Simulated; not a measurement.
# BNHS (doublet): one geometry, many settings at angle N2–B1–H4 = 105.9°, part 2 of 2

Gaussian basis; the settings change from run to run.

## Step 7: CCSDT/STO-3G

Contents of in.yaml:

```yaml
crystal:
  periodic: [false, false, false]
  atoms:
    - {symbol: B, position_ang: [-1.143404, 0.000000, 1.482086]}
    - {symbol: N, position_ang: [-0.386830, 0.000000, 0.479899]}
    - {symbol: S, position_ang: [0.568271, 0.000000, -0.785265]}
    - {symbol: H, position_ang: [-0.438586, 0.000000, 2.415715]}
basis:
  gaussian: {orbitals: STO-3G}
magnetization: {spin_polarized: false, initial_magnetization: 1}
hamiltonian: {xc: {name: PBE0}}
correlation: {method: ccsdt, electrons: outside_noble_gas, diis_vectors: 12}
output: {forces: true}
```

Started as:

```console
> dft run in.yaml --threads 1 --pin off --events-out ev --progress --plain --max-ram 2393MiB
```

The log of the run:

```text
Functional definition: PBE0
  name "PBE0"
  cite "Adamo & Barone, J. Chem. Phys. 110, 6158 (1999) doi:10.1063/1.478522"
  cite "Perdew, Burke & Ernzerhof, Phys. Rev. Lett. 77, 3865 (1996) doi:10.1103/PhysRevLett.77.3865"
  parent pbe
  parameter a = 0.25
  parameter kappa = 0.804
  parameter beta = 0.06672455060314922
  exchange = (1 - a)*pbe_x(kappa = kappa, mu = beta*pi^2/3) + a*exact_x
  correlation = pbe_c(beta = beta)
345 factors; integrals over basis functions are off by at most 3.0e-8 eV
mean field evaluation 1: about -12860.1601 eV, gradient 1.1e1 eV
mean field evaluation 2: about -12860.1356 eV, gradient 1.1e1 eV
mean field evaluation 4: about -12860.5891 eV, gradient 6.7e0 eV
mean field evaluation 8: about -12860.7796 eV, gradient 5.8e-2 eV
mean field evaluation 16: about -12860.6360 eV, gradient 2.4e0 eV
mean field -12860.77959667 eV, -472.6249328280 hartree, gradient 5.6e-6 eV, S^2 0.750000; 2 other end points of the search recorded, 0 dependent functions left out
mean field evaluation 32: about -12837.0869 eV, gradient 1.0e-1 eV
unrestricted determinant -12837.67609154 eV, -471.7758946749 hartree, S^2 1.3640
7 core orbitals not correlated: weight in the atoms' cores, before any rotation towards them, 1.000 or more for the frozen orbitals, at most 0.000 for the correlated occupied ones
reference -12836.68235670 eV, -471.7393755928 hartree; 8, 7 occupied and 5, 6 virtual orbitals, 345 factors
second order -4.64895566 eV of doubles, -0.20741406 eV of singles
cycle   1  -4.68299139 eV  change    1.6e-1 eV  update   1.5e-1
cycle   2  -5.11329911 eV  change   -4.3e-1 eV  update   9.6e-2
cycle   3  -5.39368484 eV  change   -2.8e-1 eV  update   3.0e-2
cycle   4  -5.43595303 eV  change   -4.2e-2 eV  update   1.4e-2
cycle   5  -5.43189358 eV  change    4.1e-3 eV  update   6.1e-3
cycle   6  -5.43833928 eV  change   -6.4e-3 eV  update   2.3e-3
cycle   7  -5.43950727 eV  change   -1.2e-3 eV  update   1.2e-3
cycle   8  -5.43799324 eV  change    1.5e-3 eV  update   7.1e-4
cycle   9  -5.43853200 eV  change   -5.4e-4 eV  update   4.5e-4
cycle  10  -5.43882614 eV  change   -2.9e-4 eV  update   2.7e-4
cycle  11  -5.43875924 eV  change    6.7e-5 eV  update   1.7e-4
cycle  12  -5.43862669 eV  change    1.3e-4 eV  update   1.0e-4
cycle  13  -5.43872040 eV  change   -9.4e-5 eV  update   5.1e-5
cycle  14  -5.43869944 eV  change    2.1e-5 eV  update   2.7e-5
cycle  15  -5.43871393 eV  change   -1.4e-5 eV  update   1.5e-5
cycle  16  -5.43871417 eV  change   -2.4e-7 eV  update   6.8e-6
cycle  17  -5.43871654 eV  change   -2.4e-6 eV  update   3.5e-6
cycle  18  -5.43871906 eV  change   -2.5e-6 eV  update   1.5e-6
cycle  19  -5.43871899 eV  change    6.4e-8 eV  update   6.9e-7
cycle  20  -5.43871882 eV  change    1.8e-7 eV  update   2.9e-7
cycle  21  -5.43871857 eV  change    2.5e-7 eV  update   1.6e-7
cycle  22  -5.43871853 eV  change    3.9e-8 eV  update   8.3e-8
the calculation of the forces begins
Total energy: -12842.12107523 eV, -471.9392448123 hartree
Atom 0 at    -1.143404     0.000000     1.482086 Å, force     0.800802    -0.000000     1.923020 eV/Å
Atom 1 at    -0.386830     0.000000     0.479899 Å, force    -0.979295     0.000000    -0.956567 eV/Å
Atom 2 at     0.568271     0.000000    -0.785265 Å, force     1.730904     0.000000    -2.967271 eV/Å
Atom 3 at    -0.438586     0.000000     2.415715 Å, force    -1.552410    -0.000000     2.000819 eV/Å
Dipole moment:     0.133591    -0.000000    -0.277747 e Å
```

Run time: 7 s. Hardware: 1 thread of Arm Neoverse N1, shared host.

From the report: correlation -5.4387 eV; T1 0.021; largest double amplitude 0.18. The orbitals are Kohn-Sham ones, so correlation energy and T1 don't compare with those on Hartree-Fock orbitals.

## Step 8: CCSD(T)/cc-pVDZ

Changes to in.yaml since step 7:

```diff
@@ -8,6 +8,5 @@
 basis:
-  gaussian: {orbitals: STO-3G}
+  gaussian: {orbitals: cc-pVDZ, fitting: {mean_field: def2-universal-jkfit}}
 magnetization: {spin_polarized: false, initial_magnetization: 1}
-hamiltonian: {xc: {name: PBE0}}
-correlation: {method: ccsdt, electrons: outside_noble_gas, diis_vectors: 12}
-output: {forces: true}
+hamiltonian: {xc: {name: PBE}}
+correlation: {method: ccsd_t, electrons: outside_noble_gas}
```

Launched as before.

The log of the run:

```text
Functional definition: PBE
  name "PBE"
  cite "Perdew, Burke & Ernzerhof, Phys. Rev. Lett. 77, 3865 (1996) doi:10.1103/PhysRevLett.77.3865"
  parent pbe
  parameter kappa = 0.804
  parameter beta = 0.06672455060314922
  exchange = pbe_x(kappa = kappa, mu = beta*pi^2/3)
  correlation = pbe_c(beta = beta)
298 factors; integrals over basis functions are off by at most 2.4e-1 eV
mean field evaluation 1: about -12999.5781 eV, gradient 5.8e1 eV
mean field evaluation 2: about -12999.5778 eV, gradient 5.8e1 eV
mean field evaluation 4: about -13005.1202 eV, gradient 2.8e1 eV
mean field evaluation 8: about -13007.8468 eV, gradient 6.4e0 eV
mean field evaluation 16: about -13008.0238 eV, gradient 3.2e-2 eV
mean field evaluation 32: about -13007.9153 eV, gradient 1.1e0 eV
mean field evaluation 64: about -12985.5604 eV, gradient 2.7e1 eV
mean field -13008.02377985 eV, -478.0360567542 hartree, gradient 1.7e-6 eV, S^2 0.750000; 6 other end points of the search recorded, 0 dependent functions left out
unrestricted determinant -12984.17919498 eV, -477.1597844229 hartree, S^2 1.2967
7 core orbitals not correlated: weight in the atoms' cores, before any rotation towards them, 1.000 or more for the frozen orbitals, at most 0.000 for the correlated occupied ones
reference -12982.92946007 eV, -477.1138575120 hartree; 8, 7 occupied and 36, 37 virtual orbitals, 298 factors
second order -10.91683301 eV of doubles, -0.53824688 eV of singles
cycle   1  -10.73900008 eV  change    7.0e-1 eV  update   1.4e-1
cycle   2  -11.19314697 eV  change   -4.5e-1 eV  update   6.9e-2
cycle   3  -11.34441086 eV  change   -1.5e-1 eV  update   1.9e-2
cycle   4  -11.36139115 eV  change   -1.7e-2 eV  update   9.7e-3
cycle   5  -11.36537220 eV  change   -4.0e-3 eV  update   4.6e-3
cycle   6  -11.36728364 eV  change   -1.9e-3 eV  update   2.1e-3
cycle   7  -11.36707061 eV  change    2.1e-4 eV  update   9.4e-4
cycle   8  -11.36776104 eV  change   -6.9e-4 eV  update   3.2e-4
cycle   9  -11.36768979 eV  change    7.1e-5 eV  update   1.1e-4
cycle  10  -11.36766228 eV  change    2.8e-5 eV  update   5.4e-5
cycle  11  -11.36768099 eV  change   -1.9e-5 eV  update   3.4e-5
cycle  12  -11.36765421 eV  change    2.7e-5 eV  update   2.1e-5
cycle  13  -11.36767412 eV  change   -2.0e-5 eV  update   1.1e-5
cycle  14  -11.36767379 eV  change    3.3e-7 eV  update   4.4e-6
perturbative correction -0.55842749 eV, -0.0205218316 hartree
Total energy: -12994.85556135 eV, -477.5521336501 hartree
```

It took 10 s on 1 thread of Arm Neoverse N1, shared host.

From the report: correlation -11.9261 eV; T1 0.025; largest double amplitude 0.12. The orbitals are Kohn-Sham ones, so correlation energy and T1 don't compare with those on Hartree-Fock orbitals.

## Step 9: CISD/6-31G

Changes to in.yaml since step 8:

```diff
@@ -8,5 +8,5 @@
 basis:
-  gaussian: {orbitals: cc-pVDZ, fitting: {mean_field: def2-universal-jkfit}}
+  gaussian: {orbitals: 6-31G}
 magnetization: {spin_polarized: false, initial_magnetization: 1}
-hamiltonian: {xc: {name: PBE}}
-correlation: {method: ccsd_t, electrons: outside_noble_gas}
+correlation: {active_space: {ras: {orbitals: [7, 1, 18], electrons: 15, max_holes: 2, max_particles: 2}, fixed_orbitals: true}}
+output: {forces: true}
```

The command is unchanged.

The log of the run:

```text
Functional definition: HF
  name "HF"
  cite "Fock, Z. Phys. 61, 126 (1930) doi:10.1007/BF01340294"
  parent pbe
  exchange = exact_x
  correlation = 0
430 factors; integrals over basis functions are off by at most 2.5e-4 eV
mean field evaluation 1: about -12979.8749 eV, gradient 1.8e1 eV
mean field evaluation 2: about -12979.9787 eV, gradient 1.8e1 eV
mean field evaluation 4: about -12981.1166 eV, gradient 4.2e0 eV
mean field evaluation 8: about -12981.2060 eV, gradient 2.7e-1 eV
mean field evaluation 16: about -12980.3003 eV, gradient 1.0e1 eV
mean field evaluation 32: about -12979.2692 eV, gradient 2.1e1 eV
mean field evaluation 64: about -12980.9343 eV, gradient 1.2e0 eV
mean field -12981.20704114 eV, -477.0505597837 hartree, gradient 1.6e-6 eV, S^2 0.750000; 7 other end points of the search recorded, 0 dependent functions left out
reference -12981.20704114 eV, -477.0505597837 hartree; 15, 14 occupied and 18, 19 virtual orbitals, 430 factors
state -12987.15931274 eV, -477.2693017303 hartree
the calculation of the forces begins
Total energy: -12987.15931274 eV, -477.2693017303 hartree
Atom 0 at    -1.143404     0.000000     1.482086 Å, force     0.498469    -0.000000     1.728653 eV/Å
Atom 1 at    -0.386830     0.000000     0.479899 Å, force    -1.450559    -0.000000    -0.534675 eV/Å
Atom 2 at     0.568271     0.000000    -0.785265 Å, force     2.166012     0.000000    -3.321893 eV/Å
Atom 3 at    -0.438586     0.000000     2.415715 Å, force    -1.213922     0.000000     2.127916 eV/Å
Dipole moment:     0.010966    -0.000000     0.045588 e Å
```

It took 6.5 s on 1 thread of Arm Neoverse N1, shared host.

From the report: 22,930 determinants.

## Step 10: HF/cc-pVDZ

Contents of in.yaml:

```yaml
crystal:
  periodic: [false, false, false]
  atoms:
    - {symbol: B, position_ang: [-1.143404, 0.000000, 1.482086]}
    - {symbol: N, position_ang: [-0.386830, 0.000000, 0.479899]}
    - {symbol: S, position_ang: [0.568271, 0.000000, -0.785265]}
    - {symbol: H, position_ang: [-0.438586, 0.000000, 2.415715]}
basis:
  gaussian: {orbitals: cc-pVDZ, fitting: {mean_field: def2-universal-jkfit}}
magnetization: {spin_polarized: false, initial_magnetization: 1}
hamiltonian: {xc: hf}
output: {forces: true, orbitals: {seedname: orbitals}}
```

Same command.

The log of the run:

```text
Functional definition: HF
  name "HF"
  cite "Fock, Z. Phys. 61, 126 (1930) doi:10.1007/BF01340294"
  parent pbe
  exchange = exact_x
  correlation = 0
298 factors; integrals over basis functions are off by at most 2.4e-1 eV
mean field evaluation 1: about -12982.3314 eV, gradient 2.1e1 eV
mean field evaluation 2: about -12983.2011 eV, gradient 1.3e1 eV
mean field evaluation 4: about -12983.7233 eV, gradient 1.0e0 eV
mean field evaluation 8: about -12983.7396 eV, gradient 2.6e-5 eV
mean field evaluation 16: about -12983.6261 eV, gradient 6.9e-1 eV
mean field evaluation 32: about -12983.4022 eV, gradient 1.3e0 eV
mean field evaluation 64: about -12983.6020 eV, gradient 1.0e0 eV
mean field -12983.73955503 eV, -477.1436279525 hartree, gradient 9.8e-6 eV, S^2 0.750000; 3 other end points of the search recorded, 0 dependent functions left out
the calculation of the forces begins
reference -12983.73955503 eV, -477.1436279525 hartree; 15, 14 occupied and 36, 37 virtual orbitals, 298 factors
Total energy: -12983.73955503 eV, -477.1436279525 hartree
Atom 0 at    -1.143404     0.000000     1.482086 Å, force     1.932215     0.000000     0.117296 eV/Å
Atom 1 at    -0.386830     0.000000     0.479899 Å, force    -0.654908    -0.000000    -1.626673 eV/Å
Atom 2 at     0.568271     0.000000    -0.785265 Å, force     0.079261     0.000000    -0.618797 eV/Å
Atom 3 at    -0.438586     0.000000     2.415715 Å, force    -1.356568     0.000000     2.128174 eV/Å
Dipole moment:     0.031534     0.000000     0.074157 e Å
```

Run time: 1.1 s. Hardware: 1 thread of Arm Neoverse N1, shared host.

## Step 11: All runs side by side

Where basis and cores are those of an earlier RCCSDT(Q)/cc-pVDZ run (-12995.0438 eV), and the state is the same kind, the miss against it is given.

| level | correlated | functions | energy (eV) | from RCCSDT(Q) (meV) | time |
| --- | --- | --- | --- | --- | --- |
| MP2 on ROHF/cc-pVDZ | outside noble gas | 51 | -12993.8493 | 1194.5 | 4.3 s |
| HF/6-31G |  | 33 | -12981.2073 |  | 1.8 s |
| HF/cc-pVDZ |  | 51 | -12983.7411 | 11302.7 | 1.7 s |
| MP2 on UHF/cc-pVDZ | outside noble gas | 51 | -12993.1165 | 1927.3 | 4.3 s |
| HF/6-31G |  | 33 | -12981.2070 |  | 0.72 s |
| CCSDT/STO-3G (on PBE0 orbitals) | outside noble gas | 20 | -12842.1211 |  | 7 s |
| CCSD(T)/cc-pVDZ (on PBE orbitals) | outside noble gas | 51 | -12994.8556 | 188.2 | 10 s |
| CISD/6-31G | outside noble gas | 33 | -12987.1593 |  | 6.5 s |
| HF/cc-pVDZ |  | 51 | -12983.7396 | 11304.2 | 1.1 s |

## Step 12: Summary of results

This closing draws on all 2 parts.

```
quantity                                    value
    runs                                        9
quickest                         HF/6-31G, 0.72 s
 slowest  CCSD(T)/cc-pVDZ (on PBE orbitals), 10 s
```

In words: Total energies in different bases, with other cores or another treatment of relativity can't be set against each other. CCSD(T)/cc-pVDZ (on PBE orbitals) took 14 times as long as HF/6-31G; the jobs differ in more than the method. Among the correlated runs with a miss given, it spans +188 to +1927 meV. Hartree-Fock, CASSCF and CASCI lack dynamic correlation by design. Cores frozen from Kohn-Sham orbitals shift the total energy.
